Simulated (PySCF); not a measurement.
**C2H4 (ethylene): SVWN5/STO-6G**

What is the vertical singlet–triplet gap of C2H4 (ethylene) at SVWN5/STO-6G? The job is set up through a Python script.

The results are computed with PySCF 2.14.0.

6 further runs of the same task are left out: 6 set aside as unsound or not needed.

**What is known from experiment.**

Ethylene is a planar molecule of D₂h symmetry, its two CH₂ groups joined by a σ and a π bond, and the spin–spin couplings map this framework. They were measured by ¹³C NMR on gaseous, doubly enriched ¹³C₂H₄ at room temperature and extrapolated to zero density. The one-bond couplings are ¹J(C,C) = 67.92 ± 0.02 Hz and ¹J(C,H) = 156.03 ± 0.02 Hz, and ²J(C,H) is −2.55 Hz [1]. Between protons the coupling is 2.53 Hz within a CH₂ group, 11.81 Hz cis and 19.18 Hz trans across the double bond, each ± 0.02 Hz [1]. The absolute shieldings of the isolated molecule, referenced to external liquid TMS, are 64.367 ± 0.003 ppm for ¹³C and 25.462 ± 0.002 ppm for ¹H [1].

The molecular symmetry divides the vibrations into infrared-active and infrared-inactive sets. Gas-phase fundamentals quoted from earlier work include the active modes ν₇ (CH₂ wag) at 949.3, ν₁₂ (CH₂ scissoring) at 1443.5, ν₁₁ (CH stretch) at 2988.7 and ν₉ (CH stretch) at 3105.5 cm⁻¹, and the inactive ν₈ at 943 and ν₃ (scissoring) at 1342 cm⁻¹ [4]. Anharmonicity is decisive for the CH stretches, whose harmonic wavenumbers lie higher by roughly 150 cm⁻¹.

Condensed surroundings move these bands unevenly. For ethylene held in a type I clathrate hydrate at 6 K, tentative assignments put ν₇ at 949.54, a component of ν₁₂ at 1434.79, ν₁₁ at 2974.33 and ν₉ at 3090.16 cm⁻¹ [4]. The wag is thus almost unmoved, while the CH stretches fall by 14–15 cm⁻¹. Bands tentatively given to ν₈ (937.25), ν₄ (1023.79), ν₆ (1222.66) and ν₃ (1338.13 cm⁻¹) also appear there [4], presumably because the water cage lowers the symmetry. Ethylene formed by adding hydrogen atoms to C₂H₂ ice at 10 K shows ν₇ at 956 and ν₁₂ at 1437 cm⁻¹ in reflection–absorption spectra [3]; the wag is here about 7 cm⁻¹ above its gas value.

Ethylene gas flowing in argon over activated carbon gave bands at 950, 1420, 2970 and 3129 cm⁻¹ [5]. The first agrees with ν₇. The others lie 19–24 cm⁻¹ from the nearest infrared-active gas-phase fundamentals listed here, possibly because they mark maxima of rotational envelopes, and are doubtful as band origins.

The π electrons give rise to the first strong absorption in the vacuum ultraviolet. At 1 mbar, ethylene gas shows a doublet with peaks at 172.8 and 174.1 nm [6], or 7.1–7.2 eV. The peaks stand on a continuum, and added argon shifts them to the red [6]. They fall where the π→3s Rydberg transition is known to begin, overlapping the broad π→π* band, so neither is a vertical π→π* energy.

Although it has no dipole moment, the neutral molecule binds a positron: resonant annihilation in low-pressure gas gives a binding energy of 20 ± 10 meV, the wide error bar reflecting additional uncertainties in the measurement [2].

Sources

[1] "Gas-Phase Studies of NMR Shielding and Indirect Spin–Spin Coupling in 13C-Enriched Ethane and Ethylene" (2024, doi:10.3390/molecules29184460)
[2] "Effect of chlorination on positron binding to hydrocarbons: experiment and theory" (2021, arXiv:2104.05338)
[3] "Formation of complex molecules in translucent clouds: Acetaldehyde, vinyl alcohol, ketene, and ethanol via nonenergetic processing of C2H2 ice" (2020, arXiv:2002.06971)
[4] "Infrared spectroscopy of clathrate hydrates for planetary science: the ethylene case" (2021, arXiv:2104.07107)
[5] "Ethylene Elimination Using Activated Carbons Obtained from Baru (Dipteryx alata vog.) Waste and Impregnated with Copper Oxide" (2024, doi:10.3390/molecules29122717)
[6] "Absorption spectroscopy of xenon and ethylene-noble gas mixtures at high pressure: Towards Bose-Einstein condensation of vacuum ultraviolet photons" (2016, arXiv:1608.00502)

This is context; the session makes no direct comparison.

## (1) The system as given

C2H4: 6 atoms, total charge 0, spin state singlet. SMILES: `C=C`. The coordinates come from a GFN2-xTB relaxation.

Bond lengths: C1–C2 1.316 Å, C1–H3 1.078 Å, C1–H4 1.078 Å, C2–H5 1.078 Å, C2–H6 1.078 Å. Angles: C1–C2–H5 122.0°, C1–C2–H6 122.0°, C2–C1–H3 122.0°, C2–C1–H4 122.0°, H5–C2–H6 116.0°, H3–C1–H4 116.0°.

## (2) A single-point energy at SVWN5/STO-6G

run.py

```python
from pyscf import gto, dft

mol = gto.M(
    atom='''
C     -0.164179    -1.203359    -0.268757
C      0.163745     1.203226     0.268643
H      0.058922    -2.662643     1.134592
H     -0.673196    -1.832751    -2.137715
H     -0.055274     2.662775    -1.135007
H      0.669984     1.832751     2.138263
''',
    verbose=4,
    basis='sto-6g',
    unit='bohr',
    max_memory=1860,
)

ks = dft.RKS(mol, xc='svwn')
ks.conv_tol = 1e-10
ks.grids.level = 5
ks.kernel()
if not ks.converged:
    ks = ks.newton().run(ks.mo_coeff, ks.mo_occ)

energy = ks.e_tot
print('Final energy', energy)
```

Launch:

```bash
OMP_NUM_THREADS=1 python run.py
```

Output:

```text
PySCF version 2.14.0

[INPUT] num. atoms = 6
[INPUT] num. electrons = 16
[INPUT] charge = 0
[INPUT] spin (= nelec alpha-beta = 2S) = 0
[INPUT] symmetry False subgroup None
[INPUT] Mole.unit = bohr
[INPUT] Symbol           X                Y                Z      unit          X                Y                Z       unit  Magmom
[INPUT]  1 C     -0.086879785312  -0.636790159355  -0.142220079675 AA   -0.164179000000  -1.203359000000  -0.268757000000 Bohr   0.0
[INPUT]  2 C      0.086650122402   0.636719778786   0.142159753473 AA    0.163745000000   1.203226000000   0.268643000000 Bohr   0.0
[INPUT]  3 H      0.031180179622  -1.409009996416   0.600400230092 AA    0.058922000000  -2.662643000000   1.134592000000 Bohr   0.0
[INPUT]  4 H     -0.356239981683  -0.969850062491  -1.131230061442 AA   -0.673196000000  -1.832751000000  -2.137715000000 Bohr   0.0
[INPUT]  5 H     -0.029249741156   1.409079847808  -0.600619838635 AA   -0.055274000000   2.662775000000  -1.135007000000 Bohr   0.0
[INPUT]  6 H      0.354540264481   0.969850062491   1.131520050553 AA    0.669984000000   1.832751000000   2.138263000000 Bohr   0.0

nuclear repulsion = 33.6658499740406
number of shells = 10
number of NR pGTOs = 84
number of NR cGTOs = 14
basis = sto-6g
ecp = {}

******** <class 'pyscf.dft.rks.RKS'> ********
method = RKS
initial guess = minao
damping factor = 0
level_shift factor = 0
DIIS = <class 'pyscf.scf.diis.CDIIS'>
diis_start_cycle = 1
diis_space = 8
diis_damp = 0
SCF conv_tol = 1e-10
SCF conv_tol_grad = None
SCF max_cycles = 50
direct_scf = True
direct_scf_tol = 1e-13
XC library pyscf.dft.libxc version 7.0.0
    S. Lehtola, C. Steigemann, M. J.T. Oliveira, and M. A.L. Marques.,  SoftwareX 7, 1–5 (2018)
XC functionals = svwn
    P. A. M. Dirac.,  Math. Proc. Cambridge Philos. Soc. 26, 376 (1930)
    F. Bloch.,  Z. Phys. 57, 545 (1929)
    S. H. Vosko, L. Wilk, and M. Nusair.,  Can. J. Phys. 58, 1200 (1980)
radial grids:
    Treutler-Ahlrichs [JCP 102, 346 (1995); DOI:10.1063/1.469408] (M4) radial grids

becke partition: Becke, JCP 88, 2547 (1988); DOI:10.1063/1.454033
pruning grids: <function nwchem_prune>
grids dens level: 5
symmetrized grids: False
atomic radii adjust function: <function treutler_atomic_radii_adjust>
small_rho_cutoff = 0
Set gradient conv threshold to 1e-05
Initial guess from minao.
tot grids = 180120
init E= -77.6420311568372
  HOMO = -0.267576349735886  LUMO = -0.00454949454052644  gap/eV = 7.15733
cycle= 1 E= -77.6046168399117  delta_E= 0.0374  |g|= 0.156  |ddm|= 2.93
  HOMO = -0.148861889918662  LUMO = 0.111143873862626  gap/eV = 7.07512
cycle= 2 E= -77.6074378832737  delta_E= -0.00282  |g|= 0.127  |ddm|= 0.402
  HOMO = -0.183124931846763  LUMO = 0.0761548167169043  gap/eV = 7.05536
cycle= 3 E= -77.6128202145203  delta_E= -0.00538  |g|= 0.000966  |ddm|= 0.181
  HOMO = -0.183142249526576  LUMO = 0.0762372998400618  gap/eV = 7.05808
cycle= 4 E= -77.6128205181984  delta_E= -3.04e-07  |g|= 0.000144  |ddm|= 0.00163
  HOMO = -0.183135883395864  LUMO = 0.0762325116833843  gap/eV = 7.05777
cycle= 5 E= -77.6128205070317  delta_E= 1.12e-08  |g|= 0.00024  |ddm|= 0.000435
  HOMO = -0.183135657042166  LUMO = 0.0762323026137275  gap/eV = 7.05776
cycle= 6 E= -77.6128205254297  delta_E= -1.84e-08  |g|= 5.08e-07  |ddm|= 0.000277
  HOMO = -0.18313568765308  LUMO = 0.0762322488707766  gap/eV = 7.05776
cycle= 7 E= -77.6128205254297  delta_E= -4.26e-14  |g|= 4.16e-08  |ddm|= 7.54e-07
  HOMO = -0.183135687297382  LUMO = 0.0762322490820981  gap/eV = 7.05776
Extra cycle  E= -77.6128205254297  delta_E=    0  |g|= 9.18e-08  |ddm|= 1.79e-07
converged SCF energy = -77.6128205254297
Final energy -77.61282052542973
```

Wall time 1.6 s (1 thread of Arm Neoverse V2, shared host); peak memory 0.14 GiB.

## (3) The triplet

calc.py

```python
from pyscf import gto, dft

mol = gto.M(
    atom='''
C       -0.086880      -0.636790      -0.142220
C        0.086650       0.636720       0.142160
H        0.031180      -1.409010       0.600400
H       -0.356240      -0.969850      -1.131230
H       -0.029250       1.409080      -0.600620
H        0.354540       0.969850       1.131520
''',
    spin=2,
    verbose=3,
    max_memory=1860,
    basis='sto-6g',
)

ks = dft.UKS(mol, xc='svwn')
ks.grids.level = 5
ks.conv_tol = 1e-10
ks.kernel()
if not ks.converged:
    ks = ks.newton().run(ks.mo_coeff, ks.mo_occ)

etot = ks.e_tot
print('Final energy', etot)
```

Launch:

```bash
OMP_NUM_THREADS=1 python calc.py
```

Output:

```text
WARN: HOMO -0.00454952409317722 >= LUMO -0.267576324695816

WARN: HOMO 0.0737362406274573 >= LUMO -0.0938646427925565

WARN: HOMO 0.0337278888092369 >= LUMO -0.130078832943163

WARN: HOMO 0.033800774253714 >= LUMO -0.128329251071798

WARN: HOMO 0.0337509763677244 >= LUMO -0.128288136775445

WARN: HOMO 0.0337532621771699 >= LUMO -0.128277666180137

WARN: HOMO 0.0337532179573045 >= LUMO -0.128277814682164

WARN: HOMO 0.0337532152974757 >= LUMO -0.128277820175045

converged SCF energy = -77.4015912877981  <S^2> = 2.0043353  2S+1 = 3.0028888
Final energy -77.40159128779808
```

Wall time 2 s (1 thread of Arm Neoverse V2, shared host); peak memory 0.14 GiB.

## (4) Results

Level: SVWN5/STO-6G.

| quantity | value |
| --- | --- |
| singlet: total energy | -77.61282 Eh |
| singlet: dipole moment | 0.00 D |
| singlet: HOMO energy | -4.98 eV |
| singlet: LUMO energy | 2.07 eV |
| singlet: HOMO–LUMO gap | 7.06 eV |
| triplet: total energy | -77.40159 Eh |
| triplet: dipole moment | 0.00 D |
| triplet: HOMO energy (highest over α and β) | 0.92 eV |
| triplet: ⟨S²⟩ | 2.004 |
| vertical energy of the triplet above the singlet | 5.748 eV |

What this shows: At this shape the triplet lies 5.75 eV (133 kcal/mol) above the singlet. In a minimal basis such a difference can be off by several eV, whatever the method. Mulliken charges (singlet) run from -0.20 on C1 to +0.10 on H3.
